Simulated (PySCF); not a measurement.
**Si₃H₈: a look at the electrons**

For Si₃H₈, the scripts below analyse its density (charges, bond critical points, surface potential), see where an electron leaves and enters and measure its response to a uniform field.

Method: levels as typed in each script, gas phase, geometry from GFN2-xTB; program: PySCF 2.14.0.

**1. The system as given**

SMILES `[SiH3][SiH2][SiH3]`, 11 atoms, charge 0, spin multiplicity 1.

Bond lengths: Si1–Si2 2.314 Å, Si1–H4 1.466 Å, Si1–H5 1.465 Å, Si1–H6 1.466 Å, Si2–Si3 2.315 Å, Si2–H7 1.474 Å, Si2–H8 1.474 Å, Si3–H9 1.465 Å, Si3–H10 1.466 Å, Si3–H11 1.466 Å. Angles: Si2–Si1–H4 111.6°, Si2–Si1–H5 114.4°, Si2–Si1–H6 111.6°, H4–Si1–H5 106.6°, H4–Si1–H6 106.4°, H5–Si1–H6 105.8°, Si1–Si2–Si3 116.1°, Si1–Si2–H7 109.3°, Si1–Si2–H8 109.3°, Si3–Si2–H7 109.3°, Si3–Si2–H8 109.3°, H7–Si2–H8 102.8°, Si2–Si3–H9 114.4°, Si2–Si3–H10 111.6°, Si2–Si3–H11 111.6°, H9–Si3–H10 106.6°, H9–Si3–H11 105.8°, H10–Si3–H11 106.4°.

As a file:

| atom | x (Å) | y (Å) | z (Å) |
| --- | --- | --- | --- |
| Si1 | -1.96413 | -0.39116 | 0.00104 |
| Si2 | -0.00001 | 0.83322 | 0.00000 |
| Si3 | 1.96414 | -0.39115 | -0.00104 |
| H4 | -2.05348 | -1.26499 | 1.17444 |
| H5 | -3.18327 | 0.42073 | -0.00975 |
| H6 | -2.05473 | -1.26496 | -1.17228 |
| H7 | -0.00052 | 1.75285 | -1.15165 |
| H8 | 0.00052 | 1.75283 | 1.15169 |
| H9 | 3.18328 | 0.42073 | 0.00976 |
| H10 | 2.05349 | -1.26497 | -1.17445 |
| H11 | 2.05473 | -1.26500 | 1.17226 |

**2. Density, bond paths and surface potential (PBE/def2-tzvp)**

The input, input.py:

```python
import numpy as np
from pyscf import gto, scf, dft
from pyscf.scf import atom_ks, atom_hf
from scipy.linalg import block_diag

def solve(mol, dm0=None, hcore=None):
    mf = (dft.UKS if mol.spin else dft.RKS)(mol, xc='pbe')
    mf.grids.level = 3
    mf = mf.density_fit(auxbasis='def2-universal-jkfit')
    mf.conv_tol, mf.max_cycle = 1e-8, 80
    if hcore is not None:
        mf.get_hcore = lambda *args: hcore
    mf.kernel(dm0)
    if not mf.converged:
        mf = mf.newton().run(mf.mo_coeff, mf.mo_occ, max_cycle=30)
    assert mf.converged, 'SCF not converged'
    return mf

mol = gto.M(atom='''
Si    -1.96413    -0.39116     0.00104
Si    -0.00001     0.83322     0.00000
Si     1.96414    -0.39115    -0.00104
H     -2.05348    -1.26499     1.17444
H     -3.18327     0.42073    -0.00975
H     -2.05473    -1.26496    -1.17228
H     -0.00052     1.75285    -1.15165
H      0.00052     1.75283     1.15169
H      3.18328     0.42073     0.00976
H      2.05349    -1.26497    -1.17445
H      2.05473    -1.26500     1.17226
''', basis='def2-tzvp', charge=0, spin=0, verbose=4)
mf = solve(mol)
mf.analyze()
# spherically averaged free atoms, for the promolecule
atm = atom_ks.get_atm_nrks(mol, xc='pbe')
pro = block_diag(*[(atm[a[0]][2] * atm[a[0]][3]) @ atm[a[0]][2].T for a in mol._atom])
np.savez('result.npz', e=mf.e_tot, c=mf.mo_coeff, occ=mf.mo_occ, eps=mf.mo_energy, pro=pro, dip=mf.dip_moment(verbose=0), s2=mf.spin_square()[0])
```

The run is started by

```sh
$ OMP_NUM_THREADS=1 python input.py
```

Output:

```text
[ENV] PYSCF_TMPDIR <dir>
[ENV] PYSCF_MAX_MEMORY 2200
[INPUT] verbose = 4
[INPUT] num. atoms = 11
[INPUT] num. electrons = 50
[INPUT] charge = 0
[INPUT] spin (= nelec alpha-beta = 2S) = 0
[INPUT] symmetry False subgroup None
[INPUT] Mole.unit = angstrom
[INPUT] Symbol           X                Y                Z      unit          X                Y                Z       unit  Magmom
[INPUT]  1 Si    -1.964130000000  -0.391160000000   0.001040000000 AA   -3.711667773042  -0.739185270885   0.001965315170 Bohr   0.0
[INPUT]  2 Si    -0.000010000000   0.833220000000   0.000000000000 AA   -0.000018897261   1.574557601510   0.000000000000 Bohr   0.0
[INPUT]  3 Si     1.964140000000  -0.391150000000  -0.001040000000 AA    3.711686670303  -0.739166373624  -0.001965315170 Bohr   0.0
[INPUT]  4 H     -2.053480000000  -1.264990000000   1.174440000000 AA   -3.880514802272  -2.390484650314   2.219369949734 Bohr   0.0
[INPUT]  5 H     -3.183270000000   0.420730000000  -0.009750000000 AA   -6.015508480544   0.795064472388  -0.018424829715 Bohr   0.0
[INPUT]  6 H     -2.054730000000  -1.264960000000  -1.172280000000 AA   -3.882876959928  -2.390427958530  -2.215288141305 Bohr   0.0
[INPUT]  7 H     -0.000520000000   1.752850000000  -1.151650000000 AA   -0.000982657585   3.312406437444  -2.176303091355 Bohr   0.0
[INPUT]  8 H      0.000520000000   1.752830000000   1.151690000000 AA    0.000982657585   3.312368642921   2.176378680400 Bohr   0.0
[INPUT]  9 H      3.183280000000   0.420730000000   0.009760000000 AA    6.015527377805   0.795064472388   0.018443726976 Bohr   0.0
[INPUT] 10 H      2.053490000000  -1.264970000000  -1.174450000000 AA    3.880533699533  -2.390446855791  -2.219388846995 Bohr   0.0
[INPUT] 11 H      2.054730000000  -1.265000000000   1.172260000000 AA    3.882876959928  -2.390503547575   2.215250346783 Bohr   0.0

nuclear repulsion = 193.826619425273
number of shells = 71
number of NR pGTOs = 253
number of NR cGTOs = 159
basis = def2-tzvp
ecp = {}

******** <class 'pyscf.df.df_jk.DFRKS'> ********
method = DFRKS
initial guess = minao
damping factor = 0
level_shift factor = 0
DIIS = <class 'pyscf.scf.diis.CDIIS'>
diis_start_cycle = 1
diis_space = 8
diis_damp = 0
SCF conv_tol = 1e-08
SCF conv_tol_grad = None
SCF max_cycles = 80
direct_scf = False
XC library pyscf.dft.libxc version 7.0.0
    S. Lehtola, C. Steigemann, M. J.T. Oliveira, and M. A.L. Marques.,  SoftwareX 7, 1–5 (2018)
XC functionals = pbe
    J. P. Perdew, K. Burke, and M. Ernzerhof.,  Phys. Rev. Lett. 77, 3865 (1996)
    J. P. Perdew, K. Burke, and M. Ernzerhof.,  Phys. Rev. Lett. 78, 1396 (1997)
    J. P. Perdew, K. Burke, and M. Ernzerhof.,  Phys. Rev. Lett. 77, 3865 (1996)
    J. P. Perdew, K. Burke, and M. Ernzerhof.,  Phys. Rev. Lett. 78, 1396 (1997)
radial grids:
    Treutler-Ahlrichs [JCP 102, 346 (1995); DOI:10.1063/1.469408] (M4) radial grids

becke partition: Becke, JCP 88, 2547 (1988); DOI:10.1063/1.454033
pruning grids: <function nwchem_prune at 0x70e7f6993600>
grids dens level: 3
symmetrized grids: False
atomic radii adjust function: <function treutler_atomic_radii_adjust at 0x70e7f6993ba0>
small_rho_cutoff = 0
Set gradient conv threshold to 0.0001
Initial guess from minao.
tot grids = 136008
init E= -872.570188197752
  HOMO = -0.301575070260377  LUMO = -0.0758168014966731  gap/eV = 6.14320
cycle= 1 E= -872.810185224599  delta_E= -0.24  |g|= 0.214  |ddm|= 2.31
  HOMO = -0.259188093142902  LUMO = -0.040667019536146  gap/eV = 5.94626
cycle= 2 E= -872.818145310341  delta_E= -0.00796  |g|= 0.112  |ddm|= 0.281
  HOMO = -0.261516138594073  LUMO = -0.0429922678944674  gap/eV = 5.94634
cycle= 3 E= -872.820962255511  delta_E= -0.00282  |g|= 0.0409  |ddm|= 0.106
  HOMO = -0.267717931932726  LUMO = -0.0477118434122286  gap/eV = 5.98667
cycle= 4 E= -872.821632954746  delta_E= -0.000671  |g|= 0.00542  |ddm|= 0.0448
  HOMO = -0.267116799617089  LUMO = -0.047337335643773  gap/eV = 5.98050
cycle= 5 E= -872.821642835319  delta_E= -9.88e-06  |g|= 0.00135  |ddm|= 0.00754
  HOMO = -0.267166305049459  LUMO = -0.047350990757721  gap/eV = 5.98148
cycle= 6 E= -872.821643258846  delta_E= -4.24e-07  |g|= 0.000163  |ddm|= 0.00123
  HOMO = -0.267159416718986  LUMO = -0.0473425329270363  gap/eV = 5.98152
cycle= 7 E= -872.821643266708  delta_E= -7.86e-09  |g|= 8.27e-05  |ddm|= 0.000244
  HOMO = -0.267150784146692  LUMO = -0.0473383149826532  gap/eV = 5.98140
Extra cycle  E= -872.821643264218  delta_E= 2.49e-09  |g|= 0.000113  |ddm|= 0.000204
converged SCF energy = -872.821643264218
**** SCF Summaries ****
Total Energy =                        -872.821643264217869
Nuclear Repulsion Energy =             193.826619425273378
One-electron Energy =                -1595.011489089365796
Two-electron Energy =                  528.363226399874520
Two-electron Coulomb Energy =          593.611195081059350
DFT Exchange-Correlation Energy =      -65.247968681184830
HOMO-LUMO gap [eV] =                     5.981401950431995
**** MO energy ****
MO #1   energy= -65.3963197059894  occ= 2
MO #2   energy= -65.3938080431747  occ= 2
MO #3   energy= -65.3938053367936  occ= 2
MO #4   energy= -5.04749946910558  occ= 2
MO #5   energy= -5.04525083097586  occ= 2
MO #6   energy= -5.04524325705813  occ= 2
MO #7   energy= -3.45721176000085  occ= 2
MO #8   energy= -3.45698650617342  occ= 2
MO #9   energy= -3.45685949891585  occ= 2
MO #10  energy= -3.45487827860596  occ= 2
MO #11  energy= -3.45483430430886  occ= 2
MO #12  energy= -3.45465162133687  occ= 2
MO #13  energy= -3.45465115220685  occ= 2
MO #14  energy= -3.45461371322402  occ= 2
MO #15  energy= -3.45461305181623  occ= 2
MO #16  energy= -0.530484065814651 occ= 2
MO #17  energy= -0.490770663442783 occ= 2
MO #18  energy= -0.44406336872458  occ= 2
MO #19  energy= -0.332718583502625 occ= 2
MO #20  energy= -0.324425578559092 occ= 2
MO #21  energy= -0.313644126625316 occ= 2
MO #22  energy= -0.312731634293656 occ= 2
MO #23  energy= -0.298253613679904 occ= 2
MO #24  energy= -0.280758859609247 occ= 2
MO #25  energy= -0.267150784146692 occ= 2
MO #26  energy= -0.0473383149826532 occ= 0
MO #27  energy= -0.0328775267437269 occ= 0
MO #28  energy= -0.0159208328370879 occ= 0
MO #29  energy= -0.0121967369964934 occ= 0
MO #30  energy= -0.0106409471098649 occ= 0
MO #31  energy= 0.0136168953905571 occ= 0
MO #32  energy= 0.0398530819161257 occ= 0
MO #33  energy= 0.0409084255202225 occ= 0
MO #34  energy= 0.0456084503516695 occ= 0
MO #35  energy= 0.0569101100271858 occ= 0
MO #36  energy= 0.0983546452942203 occ= 0
MO #37  energy= 0.11344930538448   occ= 0
MO #38  energy= 0.125006457633888  occ= 0
MO #39  energy= 0.125587885715984  occ= 0
MO #40  energy= 0.130178560037139  occ= 0
MO #41  energy= 0.152665171126785  occ= 0
MO #42  energy= 0.157849052416594  occ= 0
MO #43  energy= 0.16564339585933   occ= 0
MO #44  energy= 0.168232018560885  occ= 0
MO #45  energy= 0.173731613292445  occ= 0
MO #46  energy= 0.187737541716798  occ= 0
MO #47  energy= 0.243362640398741  occ= 0
MO #48  energy= 0.255160763492071  occ= 0
MO #49  energy= 0.274424403682605  occ= 0
MO #50  energy= 0.285324164907494  occ= 0
MO #51  energy= 0.285878945665756  occ= 0
MO #52  energy= 0.291761044146166  occ= 0
MO #53  energy= 0.308476695966049  occ= 0
MO #54  energy= 0.309529463288858  occ= 0
MO #55  energy= 0.310013671531371  occ= 0
MO #56  energy= 0.328771457371465  occ= 0
MO #57  energy= 0.340399559126231  occ= 0
MO #58  energy= 0.360818338713997  occ= 0
MO #59  energy= 0.389782032541242  occ= 0
MO #60  energy= 0.398819093163486  occ= 0
MO #61  energy= 0.425036365314304  occ= 0
MO #62  energy= 0.432976094358976  occ= 0
...
pop of  2 Si 5py          0.00035
pop of  2 Si 5pz          0.00039
pop of  2 Si 6px          0.00006
pop of  2 Si 6py          0.00007
pop of  2 Si 6pz          0.00008
pop of  2 Si 3dxy         0.00643
pop of  2 Si 3dyz         0.00620
pop of  2 Si 3dz^2        0.00562
pop of  2 Si 3dxz         0.00019
pop of  2 Si 3dx2-y2      0.00182
pop of  2 Si 4dxy         0.00144
pop of  2 Si 4dyz         0.00228
pop of  2 Si 4dz^2        0.00098
pop of  2 Si 4dxz         0.00050
pop of  2 Si 4dx2-y2      0.00132
pop of  2 Si 4f-3         0.00093
pop of  2 Si 4f-2         0.00003
pop of  2 Si 4f-1         0.00128
pop of  2 Si 4f+0         0.00005
pop of  2 Si 4f+1         0.00010
pop of  2 Si 4f+2         0.00020
pop of  2 Si 4f+3         0.00012
pop of  3 H 1s            1.05495
pop of  3 H 2s            0.00339
pop of  3 H 3s            0.00047
pop of  3 H 2px           0.00003
pop of  3 H 2py           0.00116
pop of  3 H 2pz           0.00199
pop of  4 H 1s            1.04932
pop of  4 H 2s            0.00354
pop of  4 H 3s            0.00042
pop of  4 H 2px           0.00223
pop of  4 H 2py           0.00092
pop of  4 H 2pz           0.00000
pop of  5 H 1s            1.05528
pop of  5 H 2s            0.00338
pop of  5 H 3s            0.00048
pop of  5 H 2px           0.00003
pop of  5 H 2py           0.00115
pop of  5 H 2pz           0.00199
pop of  6 H 1s            1.04412
pop of  6 H 2s            0.00327
pop of  6 H 3s            0.00046
pop of  6 H 2px           0.00003
pop of  6 H 2py           0.00114
pop of  6 H 2pz           0.00160
pop of  7 H 1s            1.04412
pop of  7 H 2s            0.00327
pop of  7 H 3s            0.00046
pop of  7 H 2px           0.00003
pop of  7 H 2py           0.00114
pop of  7 H 2pz           0.00160
pop of  8 H 1s            1.04932
pop of  8 H 2s            0.00354
pop of  8 H 3s            0.00042
pop of  8 H 2px           0.00223
pop of  8 H 2py           0.00092
pop of  8 H 2pz           0.00000
pop of  9 H 1s            1.05495
pop of  9 H 2s            0.00339
pop of  9 H 3s            0.00047
pop of  9 H 2px           0.00003
pop of  9 H 2py           0.00116
pop of  9 H 2pz           0.00199
pop of  10 H 1s           1.05528
pop of  10 H 2s           0.00338
pop of  10 H 3s           0.00048
pop of  10 H 2px          0.00003
pop of  10 H 2py          0.00115
pop of  10 H 2pz          0.00199
 ** Mulliken atomic charges  **
charge of    0Si =      0.19017
charge of    1Si =      0.08237
charge of    2Si =      0.19016
charge of    3H =     -0.06200
charge of    4H =     -0.05643
charge of    5H =     -0.06230
charge of    6H =     -0.05062
charge of    7H =     -0.05062
charge of    8H =     -0.05643
charge of    9H =     -0.06200
charge of   10H =     -0.06230
Dipole moment(X, Y, Z, Debye): -0.00004,  0.12522, -0.00002
Spherically averaged atomic KS for {'Si', 'H'}

******** <class 'pyscf.scf.atom_ks.AtomSphAverageRKS'> ********
method = AtomSphAverageRKS
initial guess = vsap
damping factor = 0
level_shift factor = 0
diis_start_cycle = 1
diis_space = 12
SCF conv_tol = 1e-09
SCF conv_tol_grad = None
SCF max_cycles = 50
direct_scf = True
direct_scf_tol = 1e-13
XC library pyscf.dft.libxc version 7.0.0
    S. Lehtola, C. Steigemann, M. J.T. Oliveira, and M. A.L. Marques.,  SoftwareX 7, 1–5 (2018)
XC functionals = pbe
    J. P. Perdew, K. Burke, and M. Ernzerhof.,  Phys. Rev. Lett. 77, 3865 (1996)
    J. P. Perdew, K. Burke, and M. Ernzerhof.,  Phys. Rev. Lett. 78, 1396 (1997)
    J. P. Perdew, K. Burke, and M. Ernzerhof.,  Phys. Rev. Lett. 77, 3865 (1996)
    J. P. Perdew, K. Burke, and M. Ernzerhof.,  Phys. Rev. Lett. 78, 1396 (1997)
radial grids:
    Treutler-Ahlrichs [JCP 102, 346 (1995); DOI:10.1063/1.469408] (M4) radial grids

becke partition: Becke, JCP 88, 2547 (1988); DOI:10.1063/1.454033
pruning grids: <function nwchem_prune at 0x70e7f6993600>
grids dens level: 3
symmetrized grids: False
atomic radii adjust function: <function treutler_atomic_radii_adjust at 0x70e7f6993ba0>
User specified grid scheme (100, 434)
small_rho_cutoff = 0
Set gradient conv threshold to 3.16228e-05
tot grids = 24008
init E= -95.3583243714062
cycle= 1 E= -95.3636043340922  delta_E= -0.00528  |g|=    0  |ddm|= 0.247
cycle= 2 E= -95.3642872946915  delta_E= -0.000683  |g|=    0  |ddm|= 0.164
cycle= 3 E= -95.3647706797815  delta_E= -0.000483  |g|=    0  |ddm|= 0.0803
cycle= 4 E= -95.364791087382  delta_E= -2.04e-05  |g|=    0  |ddm|= 0.0276
cycle= 5 E= -95.3648054991656  delta_E= -1.44e-05  |g|=    0  |ddm|= 0.0138
cycle= 6 E= -95.3648061017217  delta_E= -6.03e-07  |g|=    0  |ddm|= 0.00473
cycle= 7 E= -95.3648065266595  delta_E= -4.25e-07  |g|=    0  |ddm|= 0.00236
cycle= 8 E= -95.364806544448  delta_E= -1.78e-08  |g|=    0  |ddm|= 0.000811
cycle= 9 E= -95.36480655699  delta_E= -1.25e-08  |g|=    0  |ddm|= 0.000406
cycle= 10 E= -95.3648065575153  delta_E= -5.25e-10  |g|=    0  |ddm|= 0.000139
Extra cycle  E= -95.3648065577422  delta_E= -2.27e-10  |g|=    0  |ddm|= 9.15e-05
Atomic HF for atom  Si  converged. SCF energy = -95.3648065577422

******** <class 'pyscf.scf.atom_ks.AtomSphAverageRKS'> ********
method = AtomSphAverageRKS
initial guess = vsap
damping factor = 0
level_shift factor = 0
diis_start_cycle = 1
diis_space = 12
SCF conv_tol = 1e-09
SCF conv_tol_grad = None
SCF max_cycles = 50
direct_scf = True
direct_scf_tol = 1e-13
XC library pyscf.dft.libxc version 7.0.0
    S. Lehtola, C. Steigemann, M. J.T. Oliveira, and M. A.L. Marques.,  SoftwareX 7, 1–5 (2018)
XC functionals = pbe
    J. P. Perdew, K. Burke, and M. Ernzerhof.,  Phys. Rev. Lett. 77, 3865 (1996)
    J. P. Perdew, K. Burke, and M. Ernzerhof.,  Phys. Rev. Lett. 78, 1396 (1997)
    J. P. Perdew, K. Burke, and M. Ernzerhof.,  Phys. Rev. Lett. 77, 3865 (1996)
    J. P. Perdew, K. Burke, and M. Ernzerhof.,  Phys. Rev. Lett. 78, 1396 (1997)
radial grids:
    Treutler-Ahlrichs [JCP 102, 346 (1995); DOI:10.1063/1.469408] (M4) radial grids

becke partition: Becke, JCP 88, 2547 (1988); DOI:10.1063/1.454033
pruning grids: <function nwchem_prune at 0x70e7f6993600>
grids dens level: 3
symmetrized grids: False
atomic radii adjust function: <function treutler_atomic_radii_adjust at 0x70e7f6993ba0>
User specified grid scheme (100, 434)
small_rho_cutoff = 0
Set gradient conv threshold to 3.16228e-05
tot grids = 26240
init E= 193.382653025399
cycle= 1 E= 193.368651869334  delta_E= -0.014  |g|=    0  |ddm|= 0.335
cycle= 2 E= 193.368275487852  delta_E= -0.000376  |g|=    0  |ddm|= 0.0516
cycle= 3 E= 193.368261539421  delta_E= -1.39e-05  |g|=    0  |ddm|= 0.0102
cycle= 4 E= 193.368261041677  delta_E= -4.98e-07  |g|=    0  |ddm|= 0.00191
cycle= 5 E= 193.368261023779  delta_E= -1.79e-08  |g|=    0  |ddm|= 0.000363
cycle= 6 E= 193.368261023136  delta_E= -6.43e-10  |g|=    0  |ddm|= 6.87e-05
Extra cycle  E= 193.368261023113  delta_E= -2.31e-11  |g|=    0  |ddm|= 1.3e-05
Atomic HF for atom  H  converged. SCF energy = 193.368261023113
```

It took 8 s on 1 thread of AMD EPYC 9R45 (Zen 5), shared host; peak memory 0.57 GiB.

The free atoms at the end serve only for the promolecule density; their printed energies are not used.

**3. Analysis of result.npz**

Deformation density: the molecule less spherical free atoms.

Si1–Si2 and Si2–Si3: +0.23 e/Å³ at the bond critical point (bond length 2.31 Å, Mayer order 1.0). Si1–H5 and Si3–H9: +0.21 e/Å³ at the bond critical point (bond length 1.47 Å, Mayer order 0.9). Si1–H4, Si3–H10, Si1–H6 and Si3–H11: +0.21 e/Å³ at the bond critical point (bond length 1.47 Å, Mayer order 0.9). Si2–H7 and Si2–H8: +0.20 e/Å³ at the bond critical point (bond length 1.47 Å, Mayer order 0.9). In all, 2.4 electrons are displaced relative to the promolecule.

The highest Hirshfeld charge is on Si1 and Si3 (+0.20 e), the lowest on H4, H6, H10 and H11 (−0.07 e).

```tsv
atom	charge (e)
Si1	+0.20
Si2	+0.14
Si3	+0.20
H4	−0.07
H5	−0.06
H6	−0.07
H7	−0.07
H8	−0.07
H9	−0.06
H10	−0.07
H11	−0.07
```

Topology of the density (QTAIM).

11 nuclei, 10 bond, 0 ring and 0 cage critical points: 11 − 10 + 0 − 0 = 1, as the Poincaré–Hopf relation requires.

```tsv
bond	length (Å)	ρ (a.u.)	∇²ρ (a.u.)	ε	H (a.u.)
Si1–H5 (×2)	1.465	0.122	+0.18	0.01	−0.075
Si1–H4 (×4)	1.466	0.122	+0.18	0.02	−0.075
Si2–H7 (×2)	1.474	0.119	+0.17	0.02	−0.073
Si1–Si2 (×2)	2.314	0.093	−0.16	0.01	−0.048
```

Polar or intermediate (positive Laplacian, negative energy density H): ρ = 0.122, ∇²ρ = +0.18, H = −0.075 a.u.

On the 0.001 a.u. surface of the density.

The lowest local ionisation energy is 8.7 eV, 1.5 Å from H8, and at symmetry-equivalent points. Further minima include 8.8 eV, 1.5 Å from H11, and at symmetry-equivalent points. For comparison, the highest occupied orbital lies at −7.3 eV.

About 150 Å³; the dipole moment is 0.1 D.

(Continued in part 2 of 3.)
